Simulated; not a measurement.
# Hydrogen (H2): from a rough start to a minimum

What shape does hydrogen (H2) take? The plan is to relax it, then compute its harmonic vibrations to see whether it is a minimum and to get the zero-point energy and entropy.

Computed with an electronic-structure code, Gaussian basis. Level: RKS PBE0-D4/def2-TZVP.

The runs, in order: relaxation at PBE0-D4/def2-TZVP; harmonic vibrations at the same level.

1 further run of the same task is left out (set aside as unsound or not needed).

### 1 Where the work starts

SMILES `[H][H]`, 2 atoms, charge 0, spin multiplicity 1.

Atoms are counted from 1 here; the program's logs count them from 0.

Bond lengths: H1–H2 0.777 Å.

Coordinates:

```mol
H2
  3D, bonds by distance, orders not assigned

  2  1  0  0  0  0  0  0  0  0999 V2000
    0.3326   -0.1033    0.1724 H   0  0
   -0.3326    0.1033   -0.1724 H   0  0
  1  2  8  0
M  END
```

The start is a GFN2-xTB geometry.

### 2 Optimising with PBE0-D4/def2-TZVP

File in.yaml:

```yaml
crystal:
  periodic: [false, false, false]
  atoms:
    - {symbol: H, position_ang: [0.332640, -0.103320, 0.172400]}
    - {symbol: H, position_ang: [-0.332640, 0.103320, -0.172400]}
basis:
  gaussian: {orbitals: def2-TZVP}
hamiltonian: {xc: pbe0, dispersion: d4}
relax: {f_tol: 0.005, max_steps: 150}
```

The runs that follow: Harmonic vibrations.

Before running them: what should the planned runs give, taken together? Wanted: point group; shift from the start; total energy; dispersion term; dipole moment; wavenumber; zero-point energy.

The runs gave:

```
                  quantity            value
               point group              D∞h
                     steps                3
shift from the start (rms)          0.016 Å
              total energy      -31.7903 eV
           dispersion term           -2 meV
             dipole moment           0.00 D
                wavenumber        4415 cm⁻¹
         zero-point energy     6.3 kcal/mol
       entropy at 298.15 K  130.4 J/(mol K)
```

What this shows: The atoms moved 0.016 Å (rms) from the start; H1–H2 went from 0.777 to 0.746 Å. No mode is imaginary: a true minimum at this level. The stiffest mode, 4415 cm⁻¹, is an H–H stretch. Harmonic hybrid wavenumbers usually lie a few per cent above measured fundamentals.

**Sources of the measured values.**

H₂ is two protons held by a single σ bond made of one electron pair, and its light nuclei make zero-point motion and isotopic mass matter in almost every measured energy. Coulomb explosion imaging of a supersonic jet gives an equilibrium distance of 1.34 a.u., from a Morse fit to the measured potential [9]. This is unusually short against the accepted value of about 1.4 a.u. and is a poor test of a calculated bond length.

The strength of the bond has been measured very precisely in D₂. Laser spectroscopy of a supersonic beam gives an adiabatic ionization energy of 124745.39374 ± 0.00003 cm⁻¹ between rovibrational ground levels, and a thermochemical cycle then gives D₀ = 36748.36228 ± 0.00003 cm⁻¹ for the centroid of the N = 0 level [5]. The static well depth of D₂ is greater than D₀ by the zero-point energy, roughly 0.19 eV. The static adiabatic ionization energy lies above the measured one by roughly 0.09 eV, because the ion is more weakly bound and has less zero-point energy.

Rotation of H₂ appears in the Raman spectrum of para-enriched gas at about 3 bar and room temperature, with lines at 355 (J = 0→2), 586 (1→3), 812 (2→4) and 1032 cm⁻¹ (3→5) [6]. High in the ground-state well, the v = 11 levels of H₂ with J = 1, 3, 4 and 5 lie at 32937.7554 ± 0.0016, 33186.4791 ± 0.0016, 33380.1025 ± 0.0033 and 33615.5371 ± 0.0018 cm⁻¹ above v = 0, J = 0; they were extracted from two-photon EF–X transitions using known EF level energies [7]. They test the anharmonic part of the potential, not a harmonic frequency.

Electronic excitation weakens the bond. In VUV absorption of D₂, the B state has its v = 0 and v = 1 levels (J = 0) at 90633.47 and 91575.79 cm⁻¹ above the ground level, each ± 0.03 cm⁻¹ [4], a much smaller vibrational spacing than in the ground state. The C ¹Πᵤ⁻ level with v = 0, J = 1 lies at 99424.672 ± 0.006 cm⁻¹, an earlier laser value quoted in [4]. The Q(1) line of the D–X (0,0) band of D₂ is at 113162.66 ± 0.06 cm⁻¹ [8].

Electron energy loss shows broader envelopes. Fits averaged over beam energies of 14–25 keV put the main excitation peak at 12.67 ± 0.02 eV in H₂ and 12.80 ± 0.04 eV in D₂, for gas at about 30 K [2]. A fit with three excitation peaks at 18.6 keV, on gas with 96 % D₂, gives 11.793 ± 0.020, 12.730 ± 0.005 and 14.875 ± 0.011 eV [3]. The two D₂ values near 12.8 eV are not the same quantity: the first is the only excitation peak in its fit, the second is one of three.

The closed shell interacts only weakly with rare gases. At room temperature, the second virial coefficient of the deuteron shielding of dilute D₂, after subtraction of an estimated bulk susceptibility term, is −0.55 ± 0.20 in He, 0.27 ± 0.09 in Ne and −3.78 ± 0.62 ppm mL/mol in Ar [1]. The Ne value is a small difference of two large terms and is opposite in sign to the calculated −0.38 ppm mL/mol, so its sign is not secure.

Sources

[1] "Weak intermolecular interactions in gas-phase NMR" (2011, arXiv:1107.5261)
[2] "Electron scattering on hydrogen and deuterium molecules at 14-25 keV by the "Troitsk nu-mass" experiment" (2016, arXiv:1603.04243)
[3] "Precision measurement of the electron energy-loss function in tritium and deuterium gas for the KATRIN experiment" (2021, arXiv:2105.06930)
[4] "VUV Fourier-transform absorption study of the Lyman and Werner bands in D2" (2012, arXiv:1204.3024)
[5] "Improved Ionization and Dissociation Energies of the Deuterium Molecule" (2022, arXiv:2202.00532)
[6] "Reconversion of Parahydrogen Gas in Surfactant-Coated Glass NMR Tubes" (2023, doi:10.3390/molecules28052329)
[7] "Precision measurements and test of molecular theory in highly excited vibrational states of H2 (v = 11)" (2016, doi:10.1007/s00340-016-6570-1)
[8] "VUV Spectroscopic Study of the D^1\Pi State of Molecular Deuterium" (2013, arXiv:1301.0415)
[9] "Determination of the He-He, Ne-Ne, Ar-Ar, and H$_{2}$ interaction potential by wave function imaging" (2018, arXiv:1802.02787)

“Infrared spectroscopy of endohedral water in C60”, 2021, arxiv:2102.06389 quotes, for molecules in a matrix of H2: vibrational band 179.5 cm⁻¹.

Time and hardware: 3 timed runs behind this (inputs of 2 atoms) took 0.05 to 0.15 s of wall time each, on 2 threads (processor not recorded). Of these: PBE0-D4/def2-TZVP relaxation, 0.15 s; PBE0-D4/def2-TZVP vibrational analysis, 0.15 s. This isn't a like-for-like benchmark. The program was a development build.
